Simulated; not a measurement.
Values for one crystal, relaxed and computed with PBEsol in a plane-wave PAW code; other levels are named.

| Property | Result |
|---|---|
| Volume per atom | 28.20 Å³ |
| Electronic character | no gap, with almost no states at the Fermi level (zero-gap or semimetallic) |
| Highest zone-centre frequency | 209 cm⁻¹ |
| Hill bulk and shear moduli | 55.6 and 26.6 GPa |
| Vibrational entropy at 300 K | 39.4 J/(K·mol of atoms) |
| Density of states at the Fermi level | 0.00 states/eV per atom (mean over ±0.08 eV) |
| Bulk modulus (Birch–Murnaghan fit) | 55.6 GPa |

Pick the material that matches.
(A) InP, P3_221 (In on 3a, P on 3b)
(B) ZnInNO, P3m1 (In on 1b, Zn on 1c, O on 1b, N on 1c)
(C) InAs, zinc blende
(D) InP, P6_422 (In on 3c, P on 3d)

C, InAs, zinc blende

Space group F-43m (zinc blende). The cell was relaxed with PBEsol under the symmetry of its start. The measured gap is 0.44 eV (E0, Γ; static lattice; as given in arXiv:2302.06325), which this level misses. As this level gives no gap, shear constants depend on the k-mesh and smearing (Fermi–Dirac, 0.1 eV here). As this level gives no gap, phonon frequencies hold no LO–TO term and depend on the k-mesh and smearing (Fermi–Dirac, 0.1 eV here). Scalar-relativistic: spin–orbit coupling is off unless named, which matters more the heavier the elements.

Potentials: the earlier of the program's two PAW sets. The files were generated under PBE; for other functionals the program regenerates the frozen cores, and for LDA and PBEsol the local potential too.
